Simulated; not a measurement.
Q: MgS (rock salt, Fm-3m) is relaxed with r²SCAN in a plane-wave PAW code. What lattice parameters of the conventional cell result?

A: a = 5.203 Å.

Q: Is it a metal or does it have a gap at this level?

A: A gap of 3.46 eV, indirect.

Measured, for comparison: a (Å) 5.188 [static lattice; 0 K; as given in Tamar Goldzak, Xiao Wang, Hong-Zhou Ye et al., The Journal of Chemical Physics (2022), arXiv:2208.04865] against 5.203. The calculation is for a static lattice.

The r²SCAN relaxation kept the symmetry of its start; phonons on a q-mesh show no instability.

Potentials: the later of the program's two PAW sets.
